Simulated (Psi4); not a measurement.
**CAM-B3LYP/aug-cc-pVDZ run of COF2 (carbonyl fluoride)**

Aim: the vertical electron affinity of COF2 (carbonyl fluoride) at CAM-B3LYP/aug-cc-pVDZ, from 2 runs. 

The calculation is run with Psi4 1.11.

2 further runs of the same task are left out: 2 that didn't finish.

**Experimental background.**

NIST CCCBDB quotes, for the gas: dipole moment 0.95 D.

The runs below are set against these values where they give the same quantity.

**1. The structure to begin with**

COF2: 4 atoms, total charge 0, spin state singlet. SMILES: `O=C(F)F`. The coordinates come from a PBE0-D4/def2-TZVP relaxation.

Bond lengths: O1–C2 1.169 Å, C2–F3 1.309 Å, C2–F4 1.309 Å. Angles: O1–C2–F3 126.1°, O1–C2–F4 126.1°, F3–C2–F4 107.8°.

**2. Energy and forces at CAM-B3LYP/aug-cc-pVDZ**

input.json reads:

```json
{
  "schema_name": "qcschema_input",
  "schema_version": 1,
  "molecule": {
    "schema_name": "qcschema_molecule",
    "schema_version": 2,
    "symbols": ["O", "C", "F", "F"],
    "geometry": [-2.34828707, -0.29744289, 0.29084775, -0.17353355, -0.02197751, 0.02148619, 1.59774454, -1.5621799, 0.80250999, 0.92405718, 1.8816003, -1.11486282],
    "molecular_charge": 0,
    "molecular_multiplicity": 1,
    "fix_symmetry": "c1"
  },
  "driver": "gradient",
  "model": {
    "method": "cam-b3lyp",
    "basis": "aug-cc-pVDZ"
  },
  "keywords": {
    "puream": true,
    "e_convergence": 1e-09,
    "d_convergence": 1e-08,
    "scf_type": "pk",
    "dft_radial_points": 99,
    "dft_spherical_points": 590,
    "scf_properties": ["LOWDIN_CHARGES", "WIBERG_LOWDIN_INDICES", "QUADRUPOLE"]
  }
}
```

Run with:

```sh
$ psi4 --qcschema input.json -n 1 --memory 2200MB
```

stdout:

```text
[...]
  Running in c1 symmetry.
[...]
  Nuclear repulsion =  120.136422958684221
[...]
  Multiplicity = 1
[...]
  Nalpha       = 16
  Nbeta        = 16
[...]
    Number of basis functions: 92
[...]
   @RKS iter   1:  -312.81238593396364   -2.12319e-01   7.41237e-03 ADIIS/DIIS
[...]
   @RKS iter  11:  -312.97575175375039   -1.19371e-12   4.24755e-09 DIIS
[...]
    Orbital Energies [Eh]
    ---------------------
    Doubly Occupied:
       1A    -24.870931     2A    -24.870927     3A    -19.283360
       4A    -10.539798     5A     -1.443094     6A     -1.368681
       7A     -1.214946     8A     -0.789178     9A     -0.718280
      10A     -0.671369    11A     -0.638971    12A     -0.568861
      13A     -0.562490    14A     -0.548047    15A     -0.483136
      16A     -0.439897
[...]
  @RKS Final Energy:  -312.97575175375039
   => Energetics <=
    Nuclear Repulsion Energy =            120.1364229586842214
    One-Electron Energy =                -670.4037558587143621
    Two-Electron Energy =                 263.1678003334669711
    DFT Exchange-Correlation Energy =     -25.8762191871872105
    Empirical Dispersion Energy =           0.0000000000000000
    VV10 Nonlocal Energy =                  0.0000000000000000
    Total Energy =                       -312.9757517537503873
[...]
 Multipole Moments:
 ------------------------------------------------------------------------------------
     Multipole            Electronic (a.u.)      Nuclear  (a.u.)        Total (a.u.)
 ------------------------------------------------------------------------------------
 L = 1.  Multiply by 2.5417464519 to convert [e a0] to [Debye]
 Dipole X            :          1.5643457           -1.1401014            0.4242443
 Dipole Y            :          0.1981537           -0.1444089            0.0537448
 Dipole Z            :         -0.1937604            0.1412094           -0.0525510
 Magnitude           :                                                    0.4308519
 L = 2.  Multiply by 1.3450342976 to convert [e a0^2] to [Debye ang]
 Quadrupole XX       :        -92.1518487           74.7397708          -17.4120779
 Quadrupole XY       :          1.0774769           -1.2320205           -0.1545436
[...]
  -Total Gradient:
     Atom            X                  Y                   Z
    ------   -----------------  -----------------  -----------------
       1        0.011805359484     0.001495282701    -0.001462094739
       2        0.000327122347     0.000043769475    -0.000042013980
       3       -0.007525482689     0.006695283175    -0.003404137532
       4       -0.004606804190    -0.008234323044     0.004908229359
[...]
```

The result, in JSON:

```text
{
 "driver": "gradient",
 "model": {
  "method": "cam-b3lyp",
  "basis": "aug-cc-pVDZ"
 },
 "success": true,
 "return_result": [0.011805359484280409, 0.001495282700902295, -0.0014620947387761069, 0.0003271223466186912, 4.376947497605754e-05, -4.201397972301846e-05, -0.007525482688728713, 0.006695283174993044, -0.003404137532475468, -0.004606804190451508, -0.008234323044209929, 0.004908229359465971],
 "properties": {
  "calcinfo_nbasis": 92,
  "calcinfo_nmo": 92,
  "calcinfo_nalpha": 16,
  "calcinfo_nbeta": 16,
  "calcinfo_natom": 4,
  "nuclear_repulsion_energy": 120.13642295868422,
  "return_energy": -312.9757517537504,
  "return_gradient": [0.011805359484280409, 0.001495282700902295, -0.0014620947387761069, 0.0003271223466186912, 4.376947497605754e-05, -4.201397972301846e-05, -0.007525482688728713, 0.006695283174993044, -0.003404137532475468, -0.004606804190451508, -0.008234323044209929, 0.004908229359465971],
  "scf_one_electron_energy": -670.4037558587144,
  "scf_two_electron_energy": 263.16780033346697,
  "scf_xc_energy": -25.87621918718721,
  "scf_dipole_moment": [0.424244300594111, 0.0537448467067807, -0.05255103612768752],
  "scf_total_energy": -312.9757517537504,
  "scf_total_gradient": [0.011805359484280409, 0.001495282700902295, -0.0014620947387761069, 0.0003271223466186912, 4.376947497605754e-05, -4.201397972301846e-05, -0.007525482688728713, 0.006695283174993044, -0.003404137532475468, -0.004606804190451508, -0.008234323044209929, 0.004908229359465971],
  "scf_iterations": 11
 }
}
```

It took 55 s on 1 thread of Intel Xeon at 2.50GHz (Skylake/Cascade Lake), shared host; peak memory 1 GiB.

**3. The doublet anion**

job.dat reads:

```
memory 2200 mb

molecule mol {
  -1 2
  O     -1.242660    -0.157400     0.153910
  C     -0.091830    -0.011630     0.011370
  F      0.845490    -0.826670     0.424670
  F      0.488990     0.995700    -0.589960
  units angstrom
  symmetry c1
  no_reorient
  no_com
}

set basis aug-cc-pVDZ
set reference uks
set puream true
set e_convergence 1e-09
set d_convergence 1e-08
set scf_type pk
set dft_radial_points 99
set dft_spherical_points 590
set maxiter 100

energy_value = gradient("cam-b3lyp")
```

Run with:

```sh
$ psi4 -n 1 job.dat job.out
```

job.out:

```text
[...]
  Running in c1 symmetry.
[...]
  Nuclear repulsion =  120.136422940772263
[...]
  Multiplicity = 2
[...]
  Nalpha       = 17
  Nbeta        = 16
[...]
    Number of basis functions: 92
[...]
   @UKS iter   1:  -312.66780196550326   -6.77346e-02   8.31977e-03 ADIIS/DIIS
[...]
   @UKS iter  24:  -312.90869401711223   -3.92220e-12   4.32294e-09 DIIS
[...]
   @S^2 Observed:                7.510281346E-01
[...]
    Orbital Energies [Eh]
    ---------------------
    Alpha Occupied:
       1A    -24.654090     2A    -24.654089     3A    -19.048020
       4A    -10.297282     5A     -1.228789     6A     -1.156676
       7A     -0.990754     8A     -0.580276     9A     -0.506917
      10A     -0.460745    11A     -0.427955    12A     -0.364450
      13A     -0.350305    14A     -0.340506    15A     -0.276741
      16A     -0.223796    17A      0.093424
    Alpha Virtual:
      18A      0.158708    19A      0.194589    20A      0.196549
      21A      0.205003    22A      0.315775    23A      0.320840
      24A      0.344534    25A      0.354823    26A      0.363090
[...]
  @UKS Final Energy:  -312.90869401711223
   => Energetics <=
    Nuclear Repulsion Energy =            120.1364229407722632
    One-Electron Energy =                -677.2741256286692533
    Two-Electron Energy =                 270.2306366005624909
    DFT Exchange-Correlation Energy =     -26.0016279297776975
    Empirical Dispersion Energy =           0.0000000000000000
    VV10 Nonlocal Energy =                  0.0000000000000000
    Total Energy =                       -312.9086940171122251
[...]
 Multipole Moments:
 ------------------------------------------------------------------------------------
     Multipole            Electronic (a.u.)      Nuclear  (a.u.)        Total (a.u.)
 ------------------------------------------------------------------------------------
 L = 1.  Multiply by 2.5417464519 to convert [e a0] to [Debye]
 Dipole X            :         -2.5029381            2.8687176            0.3657796
 Dipole Y            :         -0.3170458            0.3633754            0.0463297
 Dipole Z            :          0.3101626           -0.3554764           -0.0453138
 Magnitude           :                                                    0.3714761
[...]
  -Total Gradient:
     Atom            X                  Y                   Z
    ------   -----------------  -----------------  -----------------
       1        0.076576777892     0.009699589652    -0.009484546462
       2       -0.028733786023    -0.003637180579     0.003557243383
       3       -0.029856862910     0.027315822889    -0.013932545443
       4       -0.017985774274    -0.033378199296     0.019859812196
[...]
```

Run time: 1.7 min. Hardware: 1 thread of Intel Xeon at 2.50GHz (Skylake/Cascade Lake), shared host; peak memory 1 GiB.

**4. Results**

Level: CAM-B3LYP/aug-cc-pVDZ.

```
                                         quantity          value
                       singlet COF2: total energy  -312.97575 Eh
                      singlet COF2: dipole moment         1.10 D
                        singlet COF2: HOMO energy      -11.97 eV
                        singlet COF2: LUMO energy        0.52 eV
                      singlet COF2: HOMO–LUMO gap       12.49 eV
           singlet COF2: largest force on an atom     0.617 eV/Å
                      doublet anion: total energy  -312.90869 Eh
doublet anion: HOMO energy (highest over α and β)        2.54 eV
 doublet anion: LUMO energy (lowest over α and β)        4.32 eV
                              doublet anion: ⟨S²⟩          0.751
          doublet anion: largest force on an atom     3.999 eV/Å
vertical electron affinity (to the doublet anion)      -1.825 eV
```

In words: The anion lies 1.82 eV (176 kJ/mol) above the neutral: the electron isn't bound at this level, and such a value depends on the basis. The largest force (singlet COF2) is 0.62 eV/Å: the shape isn't a stationary point for this species at this level. At CAM-B3LYP/aug-cc-pVDZ: The measured dipole moment is 0.95 D (NIST CCCBDB); the computed value is 0.15 D (15 %) too high. The HOMO (doublet anion) lies at positive energy, 2.54 eV; only total energies tell whether the electron is bound.
